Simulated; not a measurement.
## Property card for Sc

Sc:
```yaml
crystal:
  lattice:
    - [3.31945, 0.00000, 0.00000]
    - [-1.65973, 2.87473, 0.00000]
    - [0.00000, 0.00000, 5.16333]
  atoms:
    - { symbol: Sc, position: [0.33333, 0.66667, 0.25000] }
    - { symbol: Sc, position: [0.66667, 0.33333, 0.75000] }
```

Space group P6_3/mmc (No. 194), hcp (Mg type); conventional cell a = b = 3.3195 Å, c = 5.1633 Å, α = β = 90.00°, γ = 120.00°.

Method: the unnamed program at the PBE level (PAW). Structure relaxed to zero pressure with the same functional. Other levels are named where they apply.

Cell and energy:

```
Property             Result
---------------  ----------
Volume per atom    24.64 Å³
Density          3.03 g/cm³
```

Electronic structure:

```
Quantity                                                                    Value
------------------------------------  -------------------------------------------
Electronic character                                            metallic (no gap)
Density of states at the Fermi level  2.1 states/eV per atom (mean over ±0.08 eV)
```

Magnetism:

```
Property                                           Value
--------------  ----------------------------------------
Magnetic order  non-magnetic (starting moments vanished)
```

Mechanics:

```
Item                                   Value
----------------------------------  --------
Bulk modulus (Birch–Murnaghan fit)  54.1 GPa
Pressure derivative B′                   3.3
```

Measured values beside these (the calculation is for a static lattice, so differences also hold thermal and zero-point effects unless the basis says static lattice):

| quantity | measured | PBE | basis and source |
|---|---|---|---|
| V (Å³/atom) | 24.77 | 24.64 | static lattice; 0 K; as given in K. Lejaeghere, V. Van Speybroeck, G. Van Oost et al., Critical reviews in solid state and materials sciences (2013), arXiv:1204.2733 |
| B₀ (GPa) | 55.6 | 54.1 | static lattice; 0 K; zero-point energy and finite temperature contributions removed; sources disagree; as given in Vázquez-Parga, Fernández-Martínez, Viñes, J. Chem. Theory Comput. (2023), doi:10.1021/acs.jctc.3c00612 |

The PBE relaxation kept the symmetry of its start. The workflow began spin-polarised and lost its moments. Axis ratios of metals converge slowly with the k-mesh, so a and c are less sure than the volume.

Potentials: the earlier of the program's two PAW sets.
